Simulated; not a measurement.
**Si₂ (singlet): correlated methods under varied settings at distance Si1–Si2 = 3.720 Å**

What do other methods and options give for Si₂ (singlet) at this geometry, and how long do they take?

Program: an electronic-structure code, Gaussian basis. Level of theory: the settings change from run to run. These are calculated values, not measurements.

25 further runs of the same task are left out: 1 for a known fault of the program, 16 that didn't finish, 8 set aside as unsound or not needed.

### 1 What is computed

The geometry derives from a PBE0/def2-TZVP stationary point (not a proven minimum). One bond is set to the value named and the two fragments are kept rigid.

2 atoms, charge 0, spin multiplicity 1.

Atoms are counted from 1 here; the program's logs count them from 0.

No contacts short enough for the rule that draws bonds.

### 2 NEVPT2(4,7)/cc-pVDZ

Contents of in.yaml:

```yaml
crystal:
  periodic: [false, false, false]
  atoms:
    - {symbol: Si, position_ang: [0.000000, 0.000000, 0.000000]}
    - {symbol: Si, position_ang: [0.000000, 0.000000, 3.720000]}
basis:
  gaussian: {orbitals: cc-pVDZ, fitting: {mean_field: def2-universal-jkfit}}
correlation: {method: sc_nevpt2, electrons: valence, active_space: {window: {electrons: 4, orbitals: 7}}}
```

Started as:

```bash
> dft run in.yaml --threads 1 --pin off --events-out ev --progress --plain --max-ram 2393MiB
```

Standard output:

```text
Functional definition: HF
  name "HF"
  cite "Fock, Z. Phys. 61, 126 (1930) doi:10.1007/BF01340294"
  parent pbe
  exchange = exact_x
  correlation = 0
256 factors; integrals over basis functions are off by at most 1.8e-2 eV
mean field evaluation 1: about -15716.0979 eV, gradient 3.6e0 eV
mean field evaluation 2: about -15716.2092 eV, gradient 1.3e0 eV
mean field evaluation 4: about -15716.2278 eV, gradient 5.9e-4 eV
mean field evaluation 8: about -15716.2278 eV, gradient 1.1e-4 eV
mean field evaluation 16: about -15717.0362 eV, gradient 4.5e-2 eV
mean field evaluation 32: about -15716.3732 eV, gradient 5.1e-1 eV
mean field evaluation 64: about -15716.4916 eV, gradient 8.0e-1 eV
mean field evaluation 96: about -15717.0361 eV, gradient 8.4e-2 eV
mean field evaluation 128: about -15716.7438 eV, gradient 3.9e0 eV
mean field evaluation 160: about -15716.2278 eV, gradient 9.1e-6 eV
mean field -15717.05842576 eV, -577.5912437418 hartree, gradient 2.6e-6 eV, S^2 0.000000; 20 other end points of the search recorded, 0 dependent functions left out; unrestricted orbitals would lower it
reference -15716.37509796 eV, -577.5661319085 hartree; 14, 14 occupied and 22, 22 virtual orbitals, 256 factors
state -15720.19433214 eV, -577.7064861756 hartree
state -15720.19433214 eV, -577.7064861756 hartree; corrected -15722.84665964 eV, -577.8039574136 hartree
state -15720.08240887 eV, -577.7023730715 hartree
state -15720.08240887 eV, -577.7023730715 hartree; corrected -15722.93949688 eV, -577.8073691191 hartree
state -15720.08240887 eV, -577.7023730715 hartree; corrected -15722.93949688 eV, -577.8073691191 hartree
WARN: the results are in doubt because another end's mean lies 0.112 eV lower, and its corrected mean 0.093 eV higher
Total energy: -15722.93949688 eV, -577.8073691191 hartree
In doubt: another end's mean lies 0.112 eV lower, and its corrected mean 0.093 eV higher
```

Run time: 5.5 s. Hardware: 1 thread of Arm Neoverse V1, shared host.

From the report: 61 determinants; active occupations 1.58, 0.63, 0.63, 0.42, 0.37, 0.37, 0.00. The program marks this result as in doubt; its last lines say why.

### 3 CCSD(T) on RHF/cc-pVTZ

Contents of in.yaml:

```yaml
crystal:
  periodic: [false, false, false]
  atoms:
    - {symbol: Si, position_ang: [0.000000, 0.000000, 0.000000]}
    - {symbol: Si, position_ang: [0.000000, 0.000000, 3.720000]}
basis:
  gaussian: {orbitals: cc-pVTZ}
magnetization: {spin_polarized: false}
correlation: {method: ccsd_t, electrons: outside_noble_gas}
```

The command is unchanged.

Standard output, shortened:

```text
Functional definition: HF
  name "HF"
  cite "Fock, Z. Phys. 61, 126 (1930) doi:10.1007/BF01340294"
  parent pbe
[...]
408 factors; integrals over basis functions are off by at most 1.2e-3 eV
[...]
mean field -15717.46388473 eV, -577.6061440843 hartree, gradient 3.7e-8 eV, S^2 0.000000; 22 other end points of the search recorded, 0 dependent functions left out; unrestricted orbitals would lower it
[...]
determinant -15717.46388473 eV, -577.6061440843 hartree, with singles and doubles -15722.97972543 eV, -577.8088474910 hartree
determinant -15717.03763991 eV, -577.5904798759 hartree, with singles and doubles -15722.62622338 eV, -577.7958565305 hartree
determinant -15716.79167588 eV, -577.5814408647 hartree, with singles and doubles -15722.45446837 eV, -577.7895446504 hartree
determinant -15716.62109031 eV, -577.5751719605 hartree, with singles and doubles -15723.82471113 eV, -577.8399001428 hartree
[...]
determinant -15716.79167588 eV, -577.5814408647 hartree, with singles and doubles -15722.40031702 eV, -577.7875546249 hartree
determinant -15716.62109031 eV, -577.5751719605 hartree, with singles and doubles -15723.71188075 eV, -577.8357537027 hartree
unrestricted determinant -15720.44464077 eV, -577.7156848483 hartree, S^2 1.9971
10 core orbitals not correlated: weight in the atoms' cores, before any rotation towards them, 1.000 or more for the frozen orbitals, at most 0.000 for the correlated occupied ones
reference -15716.62109031 eV, -577.5751719605 hartree; 4, 4 occupied and 54, 54 virtual orbitals, 408 factors
second order -6.86366092 eV of doubles, -0.00000000 eV of singles
cycle   1  -6.06343673 eV  change    -1.0e0 eV  update   1.4e-1
[...]
cycle  19  -7.14493459 eV  change   -7.9e-7 eV  update   2.7e-6
perturbative correction -0.98726776 eV, -0.0362814209 hartree
WARN: these amplitudes may be one of several solutions (largest doubles amplitude 0.47, level shift 3.76 eV)
Total energy: -15724.75329265 eV, -577.8740248844 hartree
```

Wall time 20 s (1 thread of Arm Neoverse V1, shared host).

From the report: correlation -8.1322 eV; T1 0.041; largest double amplitude 0.47. The report flags that the cluster equations may have other roots.

### 4 CCSD(T) on UHF/cc-pVTZ-DK

Changes to in.yaml since step 3:

```diff
@@ -6,4 +6,4 @@
 basis:
-  gaussian: {orbitals: cc-pVTZ}
-magnetization: {spin_polarized: false}
+  gaussian: {orbitals: cc-pVTZ-DK, fitting: {mean_field: def2-universal-jkfit}}
+magnetization: {spin_polarized: true, initial_magnetization: 0}
 correlation: {method: ccsd_t, electrons: outside_noble_gas}
```

Launched as before.

Standard output, shortened:

```text
Functional definition: HF
  name "HF"
  cite "Fock, Z. Phys. 61, 126 (1930) doi:10.1007/BF01340294"
  parent pbe
[...]
256 factors; integrals over basis functions are off by at most 2.2e-1 eV
[...]
mean field -15753.24989087 eV, -578.9212555533 hartree, gradient 2.6e-6 eV, S^2 1.996400; 57 other end points of the search recorded, 0 dependent functions left out
determinant -15753.24989087 eV, -578.9212555533 hartree, with singles and doubles -15757.46090762 eV, -579.0760075643 hartree
determinant -15753.24849507 eV, -578.9212042586 hartree, with singles and doubles -15757.42677473 eV, -579.0747532037 hartree
determinant -15753.20068033 eV, -578.9194470993 hartree, with singles and doubles -15757.47726759 eV, -579.0766087821 hartree
determinant -15753.16691280 eV, -578.9182061653 hartree, with singles and doubles -15757.45409793 eV, -579.0757573129 hartree
[...]
determinant -15753.09487668 eV, -578.9155588867 hartree, with singles and doubles -15757.20755345 eV, -579.0666969704 hartree
determinant -15752.74951853 eV, -578.9028672090 hartree, with singles and doubles -15756.93300425 eV, -579.0566074735 hartree
determinant -15752.67466248 eV, -578.9001162999 hartree, with singles and doubles -15756.93181021 eV, -579.0565635932 hartree
determinant -15752.17320587 eV, -578.8816881093 hartree, with singles and doubles -15757.23106823 eV, -579.0675611227 hartree
10 core orbitals not correlated: weight in the atoms' cores, before any rotation towards them, 1.000 or more for the frozen orbitals, at most 0.000 for the correlated occupied ones
reference -15753.20068033 eV, -578.9194470992 hartree; 4, 4 occupied and 54, 54 virtual orbitals, 256 factors
second order -3.19754230 eV of doubles, -0.00000000 eV of singles
cycle   1  -4.22535540 eV  change    1.8e-6 eV  update   4.5e-6
perturbative correction -0.17704453 eV, -0.0065062667 hartree
Total energy: -15757.60308027 eV, -579.0812323129 hartree
Relativity: scalar
```

Wall time 59 s (1 thread of Arm Neoverse V1, shared host).

From the report: ⟨S²⟩ of the determinant 1.896 (pure singlet: 0.00); correlation -4.4024 eV; T1 0.030; largest double amplitude 0.11. The determinant is far from a pure spin state, so its energy mixes those of several spin states (harmless only where they are near-degenerate, as at dissociation).

### 5 All runs side by side

 † marks a result that the program doubts.

| level | correlated | functions | energy (eV) | time |
| --- | --- | --- | --- | --- |
| NEVPT2(4,7)/cc-pVDZ † | valence | 36 | -15722.9395 | 5.5 s |
| CCSD(T) on RHF/cc-pVTZ † | outside noble gas | 68 | -15724.7533 | 20 s |
| CCSD(T) on UHF/cc-pVTZ-DK | outside noble gas | 68 | -15757.6031 | 59 s |

### 6 Results

```
quantity                            value
    runs                                3
quickest     NEVPT2(4,7)/cc-pVDZ †, 5.5 s
 slowest  CCSD(T) on UHF/cc-pVTZ-DK, 59 s
```

Total energies in different bases, with other cores or another treatment of relativity can't be set against each other. CCSD(T) on UHF/cc-pVTZ-DK took 11 times as long as NEVPT2(4,7)/cc-pVDZ †; the jobs differ in more than the method.
